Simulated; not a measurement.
**HO+ (singlet): inputs that go wrong**

3 inputs are run for HO+ (singlet) as typed; the log has to tell whether the result can be used and what must change.

The runs use an electronic-structure code, Gaussian basis; the settings change from run to run.

11 further runs of the same task are left out: 1 for a mislabelled method, 3 that didn't finish, 7 set aside as unsound or not needed.

## Step 1: The system

The geometry is a PBE0/def2-TZVP stationary point (not a proven minimum).

2 atoms, charge 1, spin multiplicity 1.

Atoms are counted from 1 here; the program's logs count them from 0.

Bond lengths: O1–H2 1.037 Å.

Geometry (Å):

```
atom   x (Å)   y (Å)   z (Å)
  O1  0.0000  0.0000  0.0000
  H2  0.0000  0.0000  1.0366
```

## Step 2: Try 1

Contents of in.yaml:

```yaml
crystal:
  periodic: [false, false, false]
  atoms:
    - {symbol: O, position_ang: [0.000000, 0.000000, 0.000000]}
    - {symbol: H, position_ang: [0.000000, 0.000000, 1.036612]}
basis:
  gaussian: {orbitals: cc-pVDZ}
total_charge: 1
magnetization: {spin_polarized: false}
correlation: {method: ccsd_t, frozen_orbitals: {O: 9}}
scf: {lower_state_search: off}
```

Command:

```
$ dft run in.yaml --threads 1 --pin off --events-out ev --progress --plain --max-ram 2176MiB
```

Standard output:

```text
Functional definition: HF
  name "HF"
  cite "Fock, Z. Phys. 61, 126 (1930) doi:10.1007/BF01340294"
  parent pbe
  exchange = exact_x
  correlation = 0
these checks for a lower state are left out or cut short: stability, starts, cluster_reference, orbital_swaps, neighbouring_geometries, increment
Error: "frozen_orbitals" has no count for H
```

Wall time 0.03 s (1 thread of Arm Neoverse V1, shared host).

Diagnosis: The run was refused. The frozen-orbital counts are incomplete or too large. Cure: leave frozen_orbitals out, or give each element a count that its core has.

## Step 3: Try 2

Contents of in.yaml:

```yaml
crystal:
  periodic: [false, false, false]
  atoms:
    - {symbol: O, position_ang: [0.000000, 0.000000, 0.000000]}
    - {symbol: H, position_ang: [0.000000, 0.000000, 1.036612]}
basis:
  gaussian: {orbitals: pcseg-2}
total_charge: 1
correlation: {method: fic_mrcisd_q, electrons: outside_noble_gas, active_space: {window: {electrons: 2, orbitals: 2}}}
accuracy: high
magnetization: {spin_polarized: true, initial_magnetization: 0}
```

Same command.

Standard output:

```text
Error: invalid value for `correlation.active_space`: it starts from restricted Hartree–Fock orbitals; set hamiltonian.xc: hf without magnetization.spin_polarized
```

Run time: 0.03 s. Hardware: 1 thread of Arm Neoverse V1, shared host.

**Diagnosis.** The run was refused. An active space is asked on unrestricted orbitals. To mend it, drop spin_polarized: true.

## Step 4: Try 3

Contents of in.yaml:

```yaml
crystal:
  periodic: [false, false, false]
  atoms:
    - {symbol: O, position_ang: [0.050000, 0.050000, 1.036612]}
    - {symbol: H, position_ang: [0.000000, 0.000000, 1.036612]}
basis:
  gaussian: {orbitals: cc-pVDZ}
total_charge: 1
magnetization: {spin_polarized: false}
correlation: {method: mp2, electrons: all}
output: {forces: true}
```

The command is unchanged.

Standard output:

```text
Functional definition: HF
  name "HF"
  cite "Fock, Z. Phys. 61, 126 (1930) doi:10.1007/BF01340294"
  parent pbe
  exchange = exact_x
  correlation = 0
169 factors; integrals over basis functions are off by at most 2.1e-5 eV
mean field evaluation 1: about -906.0313 eV, gradient 4.2e1 eV
mean field evaluation 2: about -906.0076 eV, gradient 4.2e1 eV
mean field evaluation 4: about -907.8828 eV, gradient 4.2e-1 eV
mean field evaluation 8: about -907.8826 eV, gradient 3.7e-4 eV
mean field evaluation 16: about -907.8826 eV, gradient 2.8e-4 eV
mean field -907.88262575 eV, -33.3640711114 hartree, gradient 1.1e-6 eV, S^2 0.000000; 2 other end points of the search recorded, 0 dependent functions left out; unrestricted orbitals would lower it
mean field evaluation 32: about -910.9535 eV, gradient 4.6e-1 eV
unrestricted determinant -910.95557777 eV, -33.4770000152 hartree, S^2 1.0054
reference -907.88262575 eV, -33.3640711114 hartree; 4, 4 occupied and 15, 15 virtual orbitals, 169 factors
second order -3.50208255 eV of doubles, -0.00000000 eV of singles
the calculation of the forces begins
Total energy: -911.38470830 eV, -33.4927702712 hartree
Atom 0 at     0.050000     0.050000     1.036612 Å, force 14790.901108 14790.901108    -0.000000 eV/Å
Atom 1 at     0.000000     0.000000     1.036612 Å, force -14790.901108 -14790.901108     0.000000 eV/Å
Dipole moment:    -0.040888    -0.040888    -0.000000 e Å
```

Wall time 0.09 s (1 thread of Arm Neoverse V1, shared host).

What is wrong: The run converged, which proves nothing about the input. One atom lies on top of another. The shortest distance is 0.07 Å, against 1.04 Å in the geometry of step 1. Its energy belongs to another geometry. To mend it, restore its position.

## Step 5: How the runs ended

| try | level | ended | cause | time |
| --- | --- | --- | --- | --- |
| 1 | CCSD(T) on RHF/cc-pVDZ | refused | the frozen-orbital counts are incomplete or too large | 0.03 s |
| 2 | MRCISD+Q(2,2)/pcseg-2 | refused | an active space is asked on unrestricted orbitals | 0.03 s |
| 3 | MP2 on RHF/cc-pVDZ | converged | one atom lies on top of another | 0.09 s |

2 refused, 1 converged. The input that converges on a wrong geometry or spin is the dangerous one: no error points at it, so geometry and ⟨S²⟩ have to be checked.
